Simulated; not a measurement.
According to the unnamed program at the r²SCAN level (PAW), SnO₂ in the rutile structure (P4_2/mnm) relaxes to a = 4.760 Å, c = 3.201 Å. Sn has 6 nearest neighbours from 2.06 Å (octahedral); O has 3 nearest neighbours from 2.06 Å (trigonal planar). Against the elements it lies at -1.84 eV/atom, with no fitted shifts.

The Kohn–Sham gap is 1.77 eV (direct). The valence maximum lies at Γ and the conduction minimum at Γ. HSE06 on the same cell gives 2.84 eV. Gap from r²SCAN with spin–orbit coupling: 1.77 eV. Electrons at the band edge weigh 0.19, 0.23, 0.23 mₑ (principal values). The hole mass is 1.3, 1.3, 1.7 mₑ (principal values).

An equation-of-state fit gives a bulk modulus of 201 GPa. Bader charges are Sn +2.62, O -1.31 e.

Measured, for comparison: a (Å) 4.737 [room temperature; as given in Zenji Hiroi, Progress in Solid State Chemistry (2015), arXiv:1503.02262] against 4.760; c (Å) 3.186 [room temperature; as given in Zenji Hiroi, Progress in Solid State Chemistry (2015), arXiv:1503.02262] against 3.201. The calculation is for a static lattice.

The r²SCAN relaxation kept the symmetry of its start. Point labels and valley counts follow the cell and symmetry of the run, lower than the named group. The references are the lowest solids computed at this level, not always the standard phases (solids in place of the gases). Scalar-relativistic: spin–orbit coupling is off unless named, which matters more the heavier the elements.

Potentials: the later of the program's two PAW sets.
